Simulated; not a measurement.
# C4H6F2: a spread of methods and bases, part 2 of 2

Gaussian basis; the settings change from run to run. Earlier steps stand in the parts before.

## 8. LC-wPBE/STO-3G

Options: multiplicity 3, restricted open-shell orbitals, density fitting with def2-universal-jkfit, high accuracy.

File in.yaml:

```yaml
crystal:
  periodic: [false, false, false]
  atoms:
    - {symbol: C, position_ang: [-0.268701, -1.258201, 0.602468]}
    - {symbol: C, position_ang: [0.123964, -0.030198, -0.150634]}
    - {symbol: C, position_ang: [0.992275, -0.094663, -1.147858]}
    - {symbol: F, position_ang: [1.376378, 0.980505, -1.848370]}
    - {symbol: C, position_ang: [-0.505051, 1.259454, 0.253317]}
    - {symbol: F, position_ang: [-0.288223, 1.490558, 1.605718]}
    - {symbol: H, position_ang: [-1.346154, -1.434692, 0.523376]}
    - {symbol: H, position_ang: [-0.037958, -1.145901, 1.664398]}
    - {symbol: H, position_ang: [0.250586, -2.141902, 0.228975]}
    - {symbol: H, position_ang: [1.466491, -1.003473, -1.500968]}
    - {symbol: H, position_ang: [-1.590655, 1.220634, 0.107818]}
    - {symbol: H, position_ang: [-0.095852, 2.102580, -0.304040]}
basis:
  gaussian: {orbitals: STO-3G, fitting: {mean_field: def2-universal-jkfit}}
magnetization: {spin_polarized: false, initial_magnetization: 2}
hamiltonian: {xc: {name: LC-wPBE}}
accuracy: high
```

On the command line:

```console
$ dft run in.yaml --threads 4 --pin off --events-out ev --progress --plain --max-ram 10444MiB
```

Log:

```text
Functional definition: LC-wPBE
  name "LC-wPBE"
  cite "Vydrov & Scuseria, J. Chem. Phys. 125, 234109 (2006) doi:10.1063/1.2409292"
  cite "Heyd & Scuseria, J. Chem. Phys. 120, 7274 (2004) doi:10.1063/1.1668634"
  cite "Ernzerhof & Perdew, J. Chem. Phys. 109, 3313 (1998) doi:10.1063/1.476928"
  cite "Perdew, Burke & Ernzerhof, Phys. Rev. Lett. 77, 3865 (1996) doi:10.1103/PhysRevLett.77.3865"
  parent pbe
  parameter omega = 0.4/bohr
  exchange = pbe_x_sr(omega) + exact_x_lr(omega)
  correlation = pbe_c
562 factors; integrals over basis functions are off by at most 5.8e-3 eV
562 factors; integrals over basis functions are off by at most 6.1e-9 eV
mean field evaluation 1: about -9536.1953 eV, gradient 2.1e1 eV
mean field evaluation 2: about -9536.2092 eV, gradient 2.1e1 eV
mean field evaluation 4: about -9538.0712 eV, gradient 2.8e0 eV
mean field evaluation 8: about -9538.1061 eV, gradient 9.5e-2 eV
mean field evaluation 16: about -9538.1061 eV, gradient 5.7e-6 eV
mean field -9538.10612302 eV, -350.5189348605 hartree, gradient 2.0e-8 eV, S^2 2.000000; 0 other end points of the search recorded, 0 dependent functions left out
reference -9538.10612302 eV, -350.5189348606 hartree; 25, 23 occupied and 11, 13 virtual orbitals, 562 factors
Total energy: -9538.10612302 eV, -350.5189348606 hartree
```

Wall time 1.9 s (4 threads of AMD EPYC 7B13, shared host).

## 9. BLYP/STO-3G

Set apart from the defaults: D3(BJ) with three-body dispersion.

in.yaml, as its differences from that of step 8:

```diff
@@ -16,5 +16,4 @@
 basis:
-  gaussian: {orbitals: STO-3G, fitting: {mean_field: def2-universal-jkfit}}
-magnetization: {spin_polarized: false, initial_magnetization: 2}
-hamiltonian: {xc: {name: LC-wPBE}}
-accuracy: high
+  gaussian: {orbitals: STO-3G}
+hamiltonian: {xc: {name: BLYP}, dispersion: d3bjatm}
+output: {forces: true}
```

The command is unchanged.

Log:

```text
Functional definition: BLYP
  name "BLYP"
  cite "Becke, Phys. Rev. A 38, 3098 (1988) doi:10.1103/PhysRevA.38.3098"
  cite "Lee, Yang & Parr, Phys. Rev. B 37, 785 (1988) doi:10.1103/PhysRevB.37.785"
  parameter beta = 0.0042
  parameter a = 0.04918
  parameter b = 0.132
  parameter c = 0.2533
  parameter d = 0.349
  exchange = b88_x(beta = beta)
  correlation = lyp_c(a = a, b = b, c = c, d = d)
517 factors; integrals over basis functions are off by at most 3.4e-5 eV
mean field evaluation 1: about -9542.9160 eV, gradient 1.4e1 eV
mean field evaluation 2: about -9541.1870 eV, gradient 2.7e1 eV
mean field evaluation 4: about -9543.5494 eV, gradient 1.5e0 eV
mean field evaluation 8: about -9543.3975 eV, gradient 7.9e-2 eV
mean field evaluation 16: about -9543.3976 eV, gradient 1.2e-5 eV
mean field -9543.39756346 eV, -350.7133917098 hartree, gradient 1.2e-5 eV, S^2 0.000000; 0 other end points of the search recorded, 0 dependent functions left out
the calculation of the forces begins
reference -9543.39780534 eV, -350.7134005990 hartree; 24, 24 occupied and 12, 12 virtual orbitals, 517 factors
Total energy: -9543.86566033 eV, -350.7305939525 hartree
Atom 0 at    -0.268701    -1.258201     0.602468 Å, force    -0.365794    -0.717000     0.447418 eV/Å
Atom 1 at     0.123964    -0.030198    -0.150634 Å, force    -0.571788    -0.860885     0.340634 eV/Å
Atom 2 at     0.992275    -0.094663    -1.147858 Å, force     0.958696    -0.390207    -0.942499 eV/Å
Atom 3 at     1.376378     0.980505    -1.848370 Å, force     0.685516     2.007343    -1.311245 eV/Å
Atom 4 at    -0.505051     1.259454     0.253317 Å, force    -0.497326     0.625729     0.518585 eV/Å
Atom 5 at    -0.288223     1.490558     1.605718 Å, force     0.443814     0.446240     2.446880 eV/Å
Atom 6 at    -1.346154    -1.434692     0.523376 Å, force    -0.678443    -0.157133    -0.013299 eV/Å
Atom 7 at    -0.037958    -1.145901     1.664398 Å, force     0.133823     0.039132     0.762913 eV/Å
Atom 8 at     0.250586    -2.141902     0.228975 Å, force     0.324791    -0.518654    -0.219940 eV/Å
Atom 9 at     1.466491    -1.003473    -1.500968 Å, force     0.473487    -1.374154    -0.165494 eV/Å
Atom 10 at    -1.590655     1.220634     0.107818 Å, force    -1.347072    -0.019495    -0.637168 eV/Å
Atom 11 at    -0.095852     2.102580    -0.304040 Å, force     0.440295     0.919084    -1.226785 eV/Å
Dipole moment:    -0.015759    -0.121886    -0.143953 e Å
```

It took 0.55 s on 4 threads of AMD EPYC 7B13, shared host.

Largest force 2.527 eV/Å, dipole 0.91 D.

## 10. B97M-V/aug-cc-pVTZ

Options: atoms shaken by 0.08 Å.

File in.yaml:

```yaml
crystal:
  periodic: [false, false, false]
  atoms:
    - {symbol: C, position_ang: [-0.288014, -1.187946, 0.489196]}
    - {symbol: C, position_ang: [-0.027560, -0.008470, -0.133610]}
    - {symbol: C, position_ang: [0.957404, -0.154542, -1.040354]}
    - {symbol: F, position_ang: [1.421254, 1.011380, -1.920984]}
    - {symbol: C, position_ang: [-0.559335, 1.187471, 0.305917]}
    - {symbol: F, position_ang: [-0.246254, 1.569532, 1.693121]}
    - {symbol: H, position_ang: [-1.296697, -1.477090, 0.398470]}
    - {symbol: H, position_ang: [-0.041084, -1.160650, 1.575759]}
    - {symbol: H, position_ang: [0.426531, -2.099306, 0.219736]}
    - {symbol: H, position_ang: [1.383756, -1.046399, -1.559024]}
    - {symbol: H, position_ang: [-1.584555, 1.123991, 0.139954]}
    - {symbol: H, position_ang: [-0.244538, 2.223698, -0.262187]}
basis:
  gaussian: {orbitals: aug-cc-pVTZ}
hamiltonian: {xc: {name: B97M-V}}
```

Same command.

Log:

```text
Functional definition: B97M-V
  name "B97M-V"
  cite "Mardirossian & Head-Gordon, J. Chem. Phys. 142, 074111 (2015) doi:10.1063/1.4907719"
  cite "Becke, J. Chem. Phys. 107, 8554 (1997) doi:10.1063/1.475007"
  cite "Vydrov & Van Voorhis, J. Chem. Phys. 133, 244103 (2010) doi:10.1063/1.3521275"
  # Of w^i u^j: cxij and so on, Table III.
  parameter cx00 = 1.000
  parameter cx01 = 1.308
  parameter cx02 = 1.901
  parameter cx10 = 0.416
  parameter cx11 = 3.070
  parameter css00 = 1.000
  parameter css02 = -1.855
  parameter css10 = -5.668
  parameter css32 = -20.497
  parameter css42 = -20.364
  parameter cos00 = 1.000
  parameter cos01 = 1.573
  parameter cos03 = -6.298
  parameter cos10 = 2.535
  parameter cos32 = -6.427
  parameter b = 6.0
  parameter c = 0.01
  gx(w, u) = cx00 + cx01*u + cx02*u^2 + (cx10 + cx11*u)*w
  gss(w, u) = css00 + css02*u^2 + css10*w + (css32*w^3 + css42*w^4)*u^2
  gos(w, u) = cos00 + cos01*u + cos03*u^3 + cos10*w + cos32*w^3*u^2
  exchange = spin_sum(e_x_unif_s*gx(b97_w, b97_u_x))
  correlation = spin_sum(e_c_pw_mod_same_spin*gss(b97_w, b97_u_same))
      + integral(e_c_pw_mod_opposite_spin*gos(b97_w_opposite, b97_u_opposite)) + vv10(b, c)
1584 factors; their error is unknown
mean field evaluation 1: about -9665.9222 eV, gradient 7.4e1 eV
mean field evaluation 2: about -9640.2351 eV, gradient 1.2e2 eV
mean field evaluation 4: about -9678.3390 eV, gradient 1.3e1 eV
mean field evaluation 8: about -9678.7201 eV, gradient 1.4e-1 eV
mean field evaluation 16: about -9678.6736 eV, gradient 1.1e-3 eV
mean field -9678.67359369 eV, -355.6846941274 hartree, gradient 3.0e-5 eV, S^2 0.000000; 0 other end points of the search recorded, 0 dependent functions left out
reference -9678.67368604 eV, -355.6846975214 hartree; 24, 24 occupied and 390, 390 virtual orbitals, 1584 factors
Total energy: -9678.67368604 eV, -355.6846975214 hartree
```

Wall time 13 s (4 threads of AMD EPYC 7B13, shared host); peak memory 0.89 GiB.

## 11. All runs side by side

```tsv
level	charge	multiplicity	geometry	functions	energy (eV)	time
CAM-B3LYP/def2-mTZVP	1	2	shaken	132	-9663.387	10 s
HSE06/def2-SVPD	0	1	relaxed	174	-9661.466	1.6 s
RPBE/def2-SVPD	0	1	shaken	174	-9668.765	7 s
MP2/cc-pVTZ-DK	0	1	scaled	264	-9657.073	10 s
B97/6-31G	0	1	relaxed	66	-9673.206	3.3 s
wB97X/def2-SVP	0	1	relaxed	114	-9669.176	1.6 s
LC-wPBE/STO-3G	0	3	relaxed	36	-9538.106	1.9 s
BLYP/STO-3G	0	1	relaxed	36	-9543.866	0.55 s
B97M-V/aug-cc-pVTZ	0	1	shaken	414	-9678.674	13 s
```

## 12. Summary of results

This closing draws on all 2 parts.

| quantity | value |
| --- | --- |
| runs | 9 |
| quickest | BLYP/STO-3G, 0.55 s |
| slowest | B97M-V/aug-cc-pVTZ, 13 s |
| spread of total energies, same state and geometry | 129.3 eV |
| dipole, same state and geometry | 0.91 to 2.18 D |

Run time spans a factor of 24, from BLYP/STO-3G to B97M-V/aug-cc-pVTZ. The jobs differ in tasks and options as well as level. The totals spread over 129 eV; they can't be compared across methods or bases. At the PBE0-D4/def2-TZVP geometry and in the same state, the sound runs without point charges leave forces up to 2.53 eV/Å (BLYP/STO-3G), against 19.9 eV/Å where the atoms were moved.
